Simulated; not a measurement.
**C₂ (triplet): B97M-V, PBE0 over a scan of the distance C1–C2, 6-31G**

How well do these functionals follow the top wave-function level for C₂ (triplet) over a scan of the distance C1–C2?

Program: an electronic-structure code, Gaussian basis. Level of theory: 6-31G, all electrons in the functionals. These are calculated values, not measurements.

Plan: B97M-V, PBE0, at 1.046 Å; 1.185 Å; 1.301 Å; 1.396 Å; 1.627 Å; 1.785 Å; 2.034 Å; 2.418 Å; 2.893 Å; 3.594 Å; 4.478 Å.

21 further runs of the same task are left out: 1 for a known fault of the program, 15 that didn't finish, 5 set aside as unsound or not needed.

## 1. What is computed

The geometry derives from a PBE0/def2-TZVP stationary point (not a proven minimum). One bond is set to the value named and the two fragments are kept rigid.

2 atoms, charge 0, spin multiplicity 3.

Atoms are counted from 1 here; the program's logs count them from 0.

Bond lengths: C1–C2 1.301 Å.

No dispersion term is added; B97M-V holds VV10 nonlocal correlation.

The geometry shown and the zero of energy belong to the point 1.301 Å. The yardstick, FCI, and other wave-function levels (R restricted, U unrestricted, valence and pair active spaces) come from earlier runs.

## 2. B97M-V, 1.046 Å

Contents of in.yaml:

```yaml
crystal:
  periodic: [false, false, false]
  atoms:
    - {symbol: C, position_ang: [0.000000, 0.000000, 0.000000]}
    - {symbol: C, position_ang: [0.000000, 0.000000, 1.046000]}
basis:
  gaussian: {orbitals: 6-31G}
magnetization: {spin_polarized: true, initial_magnetization: 2}
hamiltonian: {xc: {name: B97M-V}}
```

Launch:

```bash
> dft run in.yaml --threads 1 --pin off --events-out ev --progress --plain --max-ram 2393MiB
```

Log (excerpt; [...] marks lines left out):

```text
Functional definition: B97M-V
  name "B97M-V"
  cite "Mardirossian & Head-Gordon, J. Chem. Phys. 142, 074111 (2015) doi:10.1063/1.4907719"
  cite "Becke, J. Chem. Phys. 107, 8554 (1997) doi:10.1063/1.475007"
  cite "Vydrov & Van Voorhis, J. Chem. Phys. 133, 244103 (2010) doi:10.1063/1.3521275"
  # Of w^i u^j: cxij and so on, Table III.
[...]
  gx(w, u) = cx00 + cx01*u + cx02*u^2 + (cx10 + cx11*u)*w
  gss(w, u) = css00 + css02*u^2 + css10*w + (css32*w^3 + css42*w^4)*u^2
  gos(w, u) = cos00 + cos01*u + cos03*u^3 + cos10*w + cos32*w^3*u^2
[...]
      + integral(e_c_pw_mod_opposite_spin*gos(b97_w_opposite, b97_u_opposite)) + vv10(b, c)
254 factors; integrals over basis functions are off by at most 1.7e-4 eV
[...]
a density is far from that of the atoms, so the factors are made again for it
268 factors; integrals over basis functions are off by at most 2.1e-5 eV
mean field -2061.86788344 eV, -75.7722471322 hartree, gradient 2.5e-5 eV, S^2 2.001990; 0 other end points of the search recorded, 0 dependent functions left out
reference -2061.86790403 eV, -75.7722478890 hartree; 7, 5 occupied and 11, 13 virtual orbitals, 268 factors
Total energy: -2061.86790403 eV, -75.7722478890 hartree
```

Wall time 4.2 s (1 thread of Arm Neoverse V2, shared host).

From the report: ⟨S²⟩ of the determinant 2.002 (pure triplet: 2.00).

## 3. B97M-V, 1.185 Å

Changes to in.yaml since step 2:

```diff
@@ -4,3 +4,3 @@
     - {symbol: C, position_ang: [0.000000, 0.000000, 0.000000]}
-    - {symbol: C, position_ang: [0.000000, 0.000000, 1.046000]}
+    - {symbol: C, position_ang: [0.000000, 0.000000, 1.185000]}
 basis:
```

Same command.

Log (excerpt; [...] marks lines left out):

```text
Functional definition: B97M-V
  name "B97M-V"
  cite "Mardirossian & Head-Gordon, J. Chem. Phys. 142, 074111 (2015) doi:10.1063/1.4907719"
  cite "Becke, J. Chem. Phys. 107, 8554 (1997) doi:10.1063/1.475007"
  cite "Vydrov & Van Voorhis, J. Chem. Phys. 133, 244103 (2010) doi:10.1063/1.3521275"
  # Of w^i u^j: cxij and so on, Table III.
[...]
  gx(w, u) = cx00 + cx01*u + cx02*u^2 + (cx10 + cx11*u)*w
[...]
      + integral(e_c_pw_mod_opposite_spin*gos(b97_w_opposite, b97_u_opposite)) + vv10(b, c)
254 factors; integrals over basis functions are off by at most 2.1e-4 eV
[...]
mean field -2064.57091413 eV, -75.8715816777 hartree, gradient 5.9e-6 eV, S^2 2.002851; 12 other end points of the search recorded, 0 dependent functions left out
reference -2064.57093480 eV, -75.8715824376 hartree; 7, 5 occupied and 11, 13 virtual orbitals, 254 factors
Total energy: -2064.57093480 eV, -75.8715824376 hartree
```

It took 4.5 s on 1 thread of Arm Neoverse V2, shared host.

From the report: ⟨S²⟩ of the determinant 2.003 (pure triplet: 2.00).

## 4. B97M-V, 1.301 Å

Changes to in.yaml since step 3:

```diff
@@ -4,3 +4,3 @@
     - {symbol: C, position_ang: [0.000000, 0.000000, 0.000000]}
-    - {symbol: C, position_ang: [0.000000, 0.000000, 1.185000]}
+    - {symbol: C, position_ang: [0.000000, 0.000000, 1.301443]}
 basis:
```

The command is unchanged.

Log (excerpt; [...] marks lines left out):

```text
Functional definition: B97M-V
  name "B97M-V"
  cite "Mardirossian & Head-Gordon, J. Chem. Phys. 142, 074111 (2015) doi:10.1063/1.4907719"
  cite "Becke, J. Chem. Phys. 107, 8554 (1997) doi:10.1063/1.475007"
  cite "Vydrov & Van Voorhis, J. Chem. Phys. 133, 244103 (2010) doi:10.1063/1.3521275"
  # Of w^i u^j: cxij and so on, Table III.
[...]
  gx(w, u) = cx00 + cx01*u + cx02*u^2 + (cx10 + cx11*u)*w
[...]
      + integral(e_c_pw_mod_opposite_spin*gos(b97_w_opposite, b97_u_opposite)) + vv10(b, c)
254 factors; integrals over basis functions are off by at most 2.3e-4 eV
[...]
mean field -2065.38457024 eV, -75.9014829885 hartree, gradient 4.5e-6 eV, S^2 2.002400; 6 other end points of the search recorded, 0 dependent functions left out
reference -2065.38459132 eV, -75.9014837630 hartree; 7, 5 occupied and 11, 13 virtual orbitals, 254 factors
Total energy: -2065.38459132 eV, -75.9014837630 hartree
```

Wall time 2.2 s (1 thread of Arm Neoverse V2, shared host).

From the report: ⟨S²⟩ of the determinant 2.002 (pure triplet: 2.00).

## 5. B97M-V, 1.396 Å

Changes to in.yaml since step 4:

```diff
@@ -4,3 +4,3 @@
     - {symbol: C, position_ang: [0.000000, 0.000000, 0.000000]}
-    - {symbol: C, position_ang: [0.000000, 0.000000, 1.301443]}
+    - {symbol: C, position_ang: [0.000000, 0.000000, 1.396000]}
 basis:
```

Same command.

Log (excerpt; [...] marks lines left out):

```text
Functional definition: B97M-V
  name "B97M-V"
  cite "Mardirossian & Head-Gordon, J. Chem. Phys. 142, 074111 (2015) doi:10.1063/1.4907719"
  cite "Becke, J. Chem. Phys. 107, 8554 (1997) doi:10.1063/1.475007"
  cite "Vydrov & Van Voorhis, J. Chem. Phys. 133, 244103 (2010) doi:10.1063/1.3521275"
  # Of w^i u^j: cxij and so on, Table III.
[...]
  gx(w, u) = cx00 + cx01*u + cx02*u^2 + (cx10 + cx11*u)*w
[...]
      + integral(e_c_pw_mod_opposite_spin*gos(b97_w_opposite, b97_u_opposite)) + vv10(b, c)
254 factors; integrals over basis functions are off by at most 2.3e-4 eV
[...]
mean field -2065.28559111 eV, -75.8978455726 hartree, gradient 5.7e-6 eV, S^2 2.002487; 6 other end points of the search recorded, 0 dependent functions left out
reference -2065.28561255 eV, -75.8978463603 hartree; 7, 5 occupied and 11, 13 virtual orbitals, 254 factors
Total energy: -2065.28561255 eV, -75.8978463603 hartree
```

Run time: 1.9 s. Hardware: 1 thread of Arm Neoverse V2, shared host.

From the report: ⟨S²⟩ of the determinant 2.002 (pure triplet: 2.00).

From 1.301 Å: +9.5 kJ/mol.

## 6. B97M-V, 1.627 Å

Changes to in.yaml since step 5:

```diff
@@ -4,3 +4,3 @@
     - {symbol: C, position_ang: [0.000000, 0.000000, 0.000000]}
-    - {symbol: C, position_ang: [0.000000, 0.000000, 1.396000]}
+    - {symbol: C, position_ang: [0.000000, 0.000000, 1.627000]}
 basis:
```

The command is unchanged.

Log (excerpt; [...] marks lines left out):

```text
Functional definition: B97M-V
  name "B97M-V"
  cite "Mardirossian & Head-Gordon, J. Chem. Phys. 142, 074111 (2015) doi:10.1063/1.4907719"
  cite "Becke, J. Chem. Phys. 107, 8554 (1997) doi:10.1063/1.475007"
  cite "Vydrov & Van Voorhis, J. Chem. Phys. 133, 244103 (2010) doi:10.1063/1.3521275"
  # Of w^i u^j: cxij and so on, Table III.
[...]
  gx(w, u) = cx00 + cx01*u + cx02*u^2 + (cx10 + cx11*u)*w
[...]
      + integral(e_c_pw_mod_opposite_spin*gos(b97_w_opposite, b97_u_opposite)) + vv10(b, c)
254 factors; integrals over basis functions are off by at most 2.2e-4 eV
[...]
mean field -2063.93016549 eV, -75.8480345996 hartree, gradient 4.8e-6 eV, S^2 2.012535; 10 other end points of the search recorded, 0 dependent functions left out
reference -2063.93018803 eV, -75.8480354279 hartree; 7, 5 occupied and 11, 13 virtual orbitals, 254 factors
Total energy: -2063.93018803 eV, -75.8480354279 hartree
```

It took 3.7 s on 1 thread of Arm Neoverse V2, shared host.

From the report: ⟨S²⟩ of the determinant 2.013 (pure triplet: 2.00).

From 1.301 Å: +140.3 kJ/mol.

## 7. B97M-V, 1.785 Å

Changes to in.yaml since step 6:

```diff
@@ -4,3 +4,3 @@
     - {symbol: C, position_ang: [0.000000, 0.000000, 0.000000]}
-    - {symbol: C, position_ang: [0.000000, 0.000000, 1.627000]}
+    - {symbol: C, position_ang: [0.000000, 0.000000, 1.785000]}
 basis:
```

Launched as before.

Log (excerpt; [...] marks lines left out):

```text
Functional definition: B97M-V
  name "B97M-V"
  cite "Mardirossian & Head-Gordon, J. Chem. Phys. 142, 074111 (2015) doi:10.1063/1.4907719"
  cite "Becke, J. Chem. Phys. 107, 8554 (1997) doi:10.1063/1.475007"
  cite "Vydrov & Van Voorhis, J. Chem. Phys. 133, 244103 (2010) doi:10.1063/1.3521275"
  # Of w^i u^j: cxij and so on, Table III.
[...]
  gx(w, u) = cx00 + cx01*u + cx02*u^2 + (cx10 + cx11*u)*w
[...]
      + integral(e_c_pw_mod_opposite_spin*gos(b97_w_opposite, b97_u_opposite)) + vv10(b, c)
254 factors; integrals over basis functions are off by at most 2.3e-4 eV
[...]
mean field -2063.06512394 eV, -75.8162449089 hartree, gradient 4.3e-6 eV, S^2 2.004671; 5 other end points of the search recorded, 0 dependent functions left out
reference -2063.06514742 eV, -75.8162457720 hartree; 7, 5 occupied and 11, 13 virtual orbitals, 254 factors
Total energy: -2063.06514742 eV, -75.8162457720 hartree
```

It took 2.4 s on 1 thread of Arm Neoverse V2, shared host.

From the report: ⟨S²⟩ of the determinant 2.005 (pure triplet: 2.00).

From 1.301 Å: +223.8 kJ/mol.

## 8. B97M-V, 2.034 Å

Changes to in.yaml since step 7:

```diff
@@ -4,3 +4,3 @@
     - {symbol: C, position_ang: [0.000000, 0.000000, 0.000000]}
-    - {symbol: C, position_ang: [0.000000, 0.000000, 1.785000]}
+    - {symbol: C, position_ang: [0.000000, 0.000000, 2.034000]}
 basis:
```

The command is unchanged.

Log (excerpt; [...] marks lines left out):

```text
Functional definition: B97M-V
  name "B97M-V"
  cite "Mardirossian & Head-Gordon, J. Chem. Phys. 142, 074111 (2015) doi:10.1063/1.4907719"
  cite "Becke, J. Chem. Phys. 107, 8554 (1997) doi:10.1063/1.475007"
  cite "Vydrov & Van Voorhis, J. Chem. Phys. 133, 244103 (2010) doi:10.1063/1.3521275"
  # Of w^i u^j: cxij and so on, Table III.
[...]
  gx(w, u) = cx00 + cx01*u + cx02*u^2 + (cx10 + cx11*u)*w
[...]
      + integral(e_c_pw_mod_opposite_spin*gos(b97_w_opposite, b97_u_opposite)) + vv10(b, c)
254 factors; integrals over basis functions are off by at most 1.9e-4 eV
[...]
mean field -2061.75803028 eV, -75.7682101028 hartree, gradient 1.0e-5 eV, S^2 2.003995; 10 other end points of the search recorded, 0 dependent functions left out
reference -2061.75805463 eV, -75.7682109977 hartree; 7, 5 occupied and 11, 13 virtual orbitals, 254 factors
Total energy: -2061.75805463 eV, -75.7682109977 hartree
```

It took 3 s on 1 thread of Arm Neoverse V2, shared host.

From the report: ⟨S²⟩ of the determinant 2.004 (pure triplet: 2.00).

From 1.301 Å: +349.9 kJ/mol.

## 9. B97M-V, 2.418 Å

Changes to in.yaml since step 8:

```diff
@@ -4,3 +4,3 @@
     - {symbol: C, position_ang: [0.000000, 0.000000, 0.000000]}
-    - {symbol: C, position_ang: [0.000000, 0.000000, 2.034000]}
+    - {symbol: C, position_ang: [0.000000, 0.000000, 2.418000]}
 basis:
```

Same command.

Log (excerpt; [...] marks lines left out):

```text
Functional definition: B97M-V
  name "B97M-V"
  cite "Mardirossian & Head-Gordon, J. Chem. Phys. 142, 074111 (2015) doi:10.1063/1.4907719"
  cite "Becke, J. Chem. Phys. 107, 8554 (1997) doi:10.1063/1.475007"
  cite "Vydrov & Van Voorhis, J. Chem. Phys. 133, 244103 (2010) doi:10.1063/1.3521275"
  # Of w^i u^j: cxij and so on, Table III.
[...]
  gx(w, u) = cx00 + cx01*u + cx02*u^2 + (cx10 + cx11*u)*w
[...]
      + integral(e_c_pw_mod_opposite_spin*gos(b97_w_opposite, b97_u_opposite)) + vv10(b, c)
254 factors; integrals over basis functions are off by at most 1.4e-4 eV
[...]
mean field -2060.13616356 eV, -75.7086076003 hartree, gradient 9.7e-7 eV, S^2 2.887158; 24 other end points of the search recorded, 0 dependent functions left out
reference -2060.13618949 eV, -75.7086085533 hartree; 7, 5 occupied and 11, 13 virtual orbitals, 254 factors
Total energy: -2060.13618949 eV, -75.7086085533 hartree
```

It took 8.5 s on 1 thread of Arm Neoverse V2, shared host.

From the report: ⟨S²⟩ of the determinant 2.887 (pure triplet: 2.00). The determinant is far from a pure spin state, so its energy mixes those of several spin states (harmless only where they are near-degenerate, as at dissociation).

From 1.301 Å: +506.4 kJ/mol.

## 10. B97M-V, 2.893 Å

Changes to in.yaml since step 9:

```diff
@@ -4,3 +4,3 @@
     - {symbol: C, position_ang: [0.000000, 0.000000, 0.000000]}
-    - {symbol: C, position_ang: [0.000000, 0.000000, 2.418000]}
+    - {symbol: C, position_ang: [0.000000, 0.000000, 2.893000]}
 basis:
```

Launched as before.

Log (excerpt; [...] marks lines left out):

```text
Functional definition: B97M-V
  name "B97M-V"
  cite "Mardirossian & Head-Gordon, J. Chem. Phys. 142, 074111 (2015) doi:10.1063/1.4907719"
  cite "Becke, J. Chem. Phys. 107, 8554 (1997) doi:10.1063/1.475007"
  cite "Vydrov & Van Voorhis, J. Chem. Phys. 133, 244103 (2010) doi:10.1063/1.3521275"
  # Of w^i u^j: cxij and so on, Table III.
[...]
  gx(w, u) = cx00 + cx01*u + cx02*u^2 + (cx10 + cx11*u)*w
[...]
      + integral(e_c_pw_mod_opposite_spin*gos(b97_w_opposite, b97_u_opposite)) + vv10(b, c)
254 factors; integrals over basis functions are off by at most 2.0e-4 eV
[...]
mean field -2059.26694770 eV, -75.6766645067 hartree, gradient 3.7e-6 eV, S^2 2.973249; 34 other end points of the search recorded, 0 dependent functions left out
reference -2059.26697475 eV, -75.6766655009 hartree; 7, 5 occupied and 11, 13 virtual orbitals, 254 factors
Total energy: -2059.26697475 eV, -75.6766655009 hartree
```

Run time: 24 s. Hardware: 1 thread of Arm Neoverse V2, shared host.

From the report: ⟨S²⟩ of the determinant 2.973 (pure triplet: 2.00). The determinant is far from a pure spin state, so its energy mixes those of several spin states (harmless only where they are near-degenerate, as at dissociation).

From 1.301 Å: +590.3 kJ/mol.

## 11. B97M-V, 3.594 Å

Changes to in.yaml since step 10:

```diff
@@ -4,3 +4,3 @@
     - {symbol: C, position_ang: [0.000000, 0.000000, 0.000000]}
-    - {symbol: C, position_ang: [0.000000, 0.000000, 2.893000]}
+    - {symbol: C, position_ang: [0.000000, 0.000000, 3.594000]}
 basis:
```

Same command.

Log (excerpt; [...] marks lines left out):

```text
Functional definition: B97M-V
  name "B97M-V"
  cite "Mardirossian & Head-Gordon, J. Chem. Phys. 142, 074111 (2015) doi:10.1063/1.4907719"
  cite "Becke, J. Chem. Phys. 107, 8554 (1997) doi:10.1063/1.475007"
  cite "Vydrov & Van Voorhis, J. Chem. Phys. 133, 244103 (2010) doi:10.1063/1.3521275"
  # Of w^i u^j: cxij and so on, Table III.
[...]
  gx(w, u) = cx00 + cx01*u + cx02*u^2 + (cx10 + cx11*u)*w
[...]
      + integral(e_c_pw_mod_opposite_spin*gos(b97_w_opposite, b97_u_opposite)) + vv10(b, c)
254 factors; integrals over basis functions are off by at most 2.4e-4 eV
[...]
mean field -2058.85609851 eV, -75.6615660773 hartree, gradient 7.6e-6 eV, S^2 2.999774; 31 other end points of the search recorded, 0 dependent functions left out
reference -2058.85612729 eV, -75.6615671351 hartree; 7, 5 occupied and 11, 13 virtual orbitals, 254 factors
Total energy: -2058.85612729 eV, -75.6615671351 hartree
```

Wall time 51 s (1 thread of Arm Neoverse V2, shared host).

From the report: ⟨S²⟩ of the determinant 3.000 (pure triplet: 2.00). The determinant is far from a pure spin state, so its energy mixes those of several spin states (harmless only where they are near-degenerate, as at dissociation).

From 1.301 Å: +629.9 kJ/mol.

## 12. B97M-V, 4.478 Å

Changes to in.yaml since step 11:

```diff
@@ -4,3 +4,3 @@
     - {symbol: C, position_ang: [0.000000, 0.000000, 0.000000]}
-    - {symbol: C, position_ang: [0.000000, 0.000000, 3.594000]}
+    - {symbol: C, position_ang: [0.000000, 0.000000, 4.478000]}
 basis:
```

Same command.

Log (excerpt; [...] marks lines left out):

```text
Functional definition: B97M-V
  name "B97M-V"
  cite "Mardirossian & Head-Gordon, J. Chem. Phys. 142, 074111 (2015) doi:10.1063/1.4907719"
  cite "Becke, J. Chem. Phys. 107, 8554 (1997) doi:10.1063/1.475007"
  cite "Vydrov & Van Voorhis, J. Chem. Phys. 133, 244103 (2010) doi:10.1063/1.3521275"
  # Of w^i u^j: cxij and so on, Table III.
[...]
  gx(w, u) = cx00 + cx01*u + cx02*u^2 + (cx10 + cx11*u)*w
[...]
      + integral(e_c_pw_mod_opposite_spin*gos(b97_w_opposite, b97_u_opposite)) + vv10(b, c)
254 factors; integrals over basis functions are off by at most 1.9e-4 eV
[...]
mean field -2058.73722316 eV, -75.6571974888 hartree, gradient 3.1e-6 eV, S^2 3.002315; 29 other end points of the search recorded, 0 dependent functions left out
reference -2058.73725602 eV, -75.6571986964 hartree; 7, 5 occupied and 11, 13 virtual orbitals, 254 factors
Total energy: -2058.73725602 eV, -75.6571986964 hartree
```

Run time: 64 s. Hardware: 1 thread of Arm Neoverse V2, shared host.

From the report: ⟨S²⟩ of the determinant 3.002 (pure triplet: 2.00). The determinant is far from a pure spin state, so its energy mixes those of several spin states (harmless only where they are near-degenerate, as at dissociation).

From 1.301 Å: +641.4 kJ/mol.

## 13. PBE0, 1.046 Å

Contents of in.yaml:

```yaml
crystal:
  periodic: [false, false, false]
  atoms:
    - {symbol: C, position_ang: [0.000000, 0.000000, 0.000000]}
    - {symbol: C, position_ang: [0.000000, 0.000000, 1.046000]}
basis:
  gaussian: {orbitals: 6-31G}
magnetization: {spin_polarized: true, initial_magnetization: 2}
hamiltonian: {xc: {name: PBE0}}
output: {orbitals: {seedname: orbitals}}
```

Launched as before.

Log (excerpt; [...] marks lines left out):

```text
Functional definition: PBE0
  name "PBE0"
  cite "Adamo & Barone, J. Chem. Phys. 110, 6158 (1999) doi:10.1063/1.478522"
  cite "Perdew, Burke & Ernzerhof, Phys. Rev. Lett. 77, 3865 (1996) doi:10.1103/PhysRevLett.77.3865"
  parent pbe
[...]
254 factors; integrals over basis functions are off by at most 1.7e-4 eV
[...]
a density is far from that of the atoms, so the factors are made again for it
268 factors; integrals over basis functions are off by at most 2.1e-5 eV
mean field -2059.39110798 eV, -75.6812273130 hartree, gradient 5.7e-6 eV, S^2 2.000727; 0 other end points of the search recorded, 0 dependent functions left out
reference -2059.39111807 eV, -75.6812276837 hartree; 7, 5 occupied and 11, 13 virtual orbitals, 268 factors
Total energy: -2059.39111807 eV, -75.6812276837 hartree
```

Run time: 0.42 s. Hardware: 1 thread of Arm Neoverse V2, shared host.

From the report: ⟨S²⟩ of the determinant 2.001 (pure triplet: 2.00).

## 14. PBE0, 1.185 Å

Contents of in.yaml:

```yaml
crystal:
  periodic: [false, false, false]
  atoms:
    - {symbol: C, position_ang: [0.000000, 0.000000, 0.000000]}
    - {symbol: C, position_ang: [0.000000, 0.000000, 1.185000]}
basis:
  gaussian: {orbitals: 6-31G}
magnetization: {spin_polarized: true, initial_magnetization: 2}
hamiltonian: {xc: {name: PBE0}}
output: {forces: true, orbitals: {seedname: orbitals}}
```

Launched as before.

Log (excerpt; [...] marks lines left out):

```text
Functional definition: PBE0
  name "PBE0"
  cite "Adamo & Barone, J. Chem. Phys. 110, 6158 (1999) doi:10.1063/1.478522"
  cite "Perdew, Burke & Ernzerhof, Phys. Rev. Lett. 77, 3865 (1996) doi:10.1103/PhysRevLett.77.3865"
  parent pbe
[...]
254 factors; integrals over basis functions are off by at most 2.1e-4 eV
[...]
mean field -2061.66201313 eV, -75.7646815378 hartree, gradient 7.4e-6 eV, S^2 2.003406; 6 other end points of the search recorded, 0 dependent functions left out
[...]
reference -2061.66202334 eV, -75.7646819129 hartree; 7, 5 occupied and 11, 13 virtual orbitals, 254 factors
Total energy: -2061.66202334 eV, -75.7646819129 hartree
Atom 0 at     0.000000     0.000000     0.000000 Å, force    -0.000000     0.000001   -11.688754 eV/Å
Atom 1 at     0.000000     0.000000     1.185000 Å, force     0.000000    -0.000001    11.688754 eV/Å
Dipole moment:    -0.000000    -0.000000     0.000000 e Å
```

Run time: 0.63 s. Hardware: 1 thread of Arm Neoverse V2, shared host.

From the report: ⟨S²⟩ of the determinant 2.003 (pure triplet: 2.00).

The fields below are evaluated on a grid from the run's orbitals.

Frontier orbitals at PBE0/6-31G (alpha spin), with the share of their density that lies nearest to each atom:

| orbital | energy (eV) | lies on |
| --- | --- | --- |
| HOMO-1 | -10.00 | C1, C2 about 50 % each |
| HOMO | -9.95 | C1, C2 about 50 % each |
| LUMO | 0.18 | C1, C2 about 50 % each |

ELF in a plane through or near 2 of the atoms.

Ten even steps from '0' (0.00) to '9' (0.91):
```
0000000000000000000000000000
0000000000000000000000000000
0000000000000000000000000000
0000000000000001123211000000
0000001111100012244432000000
0000013343321123567765300000
0000146666543446688988621000
0001368888655777789999742000
0002479998423894349999853000
0003589997433892618999853000
0003589997554793817999853000
0003589999423893128999742000
0002479999877775568887631000
0001258888866443356665410000
0000035677643211233433100000
0000002344422100011110000000
0000001123211000000000000000
0000000000000000000000000000
0000000000000000000000000000
0000000000000000000000000000
```
The map spans 6.4 Å across and 5.2 Å up, centred on the molecule. Atoms in the plane (x, y in Å): C1 (-0.6, 0.0), C2 (0.6, 0.0).

On the surface of density 0.002 e/bohr³ the electrostatic potential runs from -0.35 to 1.34 V.

The spin density lies nearest to C1, C2 about 50 % each.

(Continued in part 2 of 2.)
